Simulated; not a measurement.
Mo (bcc (W type)): measured values beside static-lattice DFT from the program (plane waves, PAW), each functional on its own relaxed cell.

Basis and source of the measured values:
- a, V: static lattice; 0 K; static lattice: zero-point anharmonic expansion removed; as given in Daniel Mejia-Rodriguez, S. B. Trickey, Physical review. B. (2018), arXiv:1807.09216
- B₀: static lattice; 0 K; zero-point energy and finite temperature contributions removed; as given in Vázquez-Parga, Fernández-Martínez, Viñes, J. Chem. Theory Comput. (2023), doi:10.1021/acs.jctc.3c00612
- C11, C12, C44: 0 K or low temperature; 0 K; as given in X. Gong, A. Dal Corso, The Journal of Chemical Physics (2024), arXiv:2406.16634

```tsv
quantity	measured	LDA	PBE	PBE+D3(BJ)	PBEsol	r²SCAN	r²SCAN+D4
a (Å)	3.141	3.112	3.160	3.130	3.129	___	3.144
V (Å³/atom)	15.49	15.06	15.78	15.34	15.32	___	15.54
B₀ (GPa)	265	294	260	–	281	___	–
C11 (GPa)	478	511	–	–	496	___	–
C12 (GPa)	160	183	–	–	173	___	–
C44 (GPa)	112	106	–	–	107	___	–
```

Q: Complete the blanks.

A: 
- a (Å), r²SCAN: 3.151
- V (Å³/atom), r²SCAN: 15.64
- B₀ (GPa), r²SCAN: 272
- C11 (GPa), r²SCAN: 494
- C12 (GPa), r²SCAN: 162
- C44 (GPa), r²SCAN: 106

Errors where the measurement is reduced to the static lattice: a: LDA -0.9 %, PBE 0.6 %, PBE+D3(BJ) -0.3 %, PBEsol -0.4 %, r²SCAN 0.3 %, r²SCAN+D4 0.1 %; V: LDA -2.8 %, PBE 1.9 %, PBE+D3(BJ) -1.0 %, PBEsol -1.1 %, r²SCAN 0.9 %, r²SCAN+D4 0.3 %; B₀: LDA 11.1 %, PBE -1.9 %, PBEsol 6.1 %, r²SCAN 2.6 %.

Where the basis is not the static lattice, differences also hold thermal and zero-point effects, which the calculations leave out.

All cells were relaxed under the symmetry of their starts (and spin orders); stability against distortions was not tested throughout. Rows with no word on spin ran without spin polarisation. Scalar-relativistic: spin–orbit coupling is off unless named, which matters more the heavier the elements.

Potentials: the earlier of the program's two PAW sets. The files were generated under PBE; for other functionals the program regenerates the frozen cores, and for LDA and PBEsol the local potential too.

The program is a plane-wave DFT code.
